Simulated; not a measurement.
**Question.** C (diamond, Fd-3m) is relaxed with PBE+D3(BJ) in a plane-wave PAW code. What lattice parameters of the conventional cell result?

**Answer.** a = 3.557 Å.

**Question.** Is it a metal or does it have a gap at this level?

**Answer.** A gap of 4.15 eV, indirect.

Measured, for comparison: gap (eV) 5.48 [0 K or low temperature; as given in arXiv:1206.3780] against 4.15; a (Å) 3.553 [static lattice; 0 K; as given in Daniel Mejia-Rodriguez, S. B. Trickey, Physical review. B. (2018), arXiv:1807.09216] against 3.557. The calculation is for a static lattice.

The cell was relaxed with PBE+D3(BJ) under the symmetry of its start; phonons on a q-mesh show no instability. The start was a tetragonal β-Sn-type cell, which went over to the diamond structure during the relaxation; the volume moved by -27 % from that start.

Potentials: the later of the program's two PAW sets.
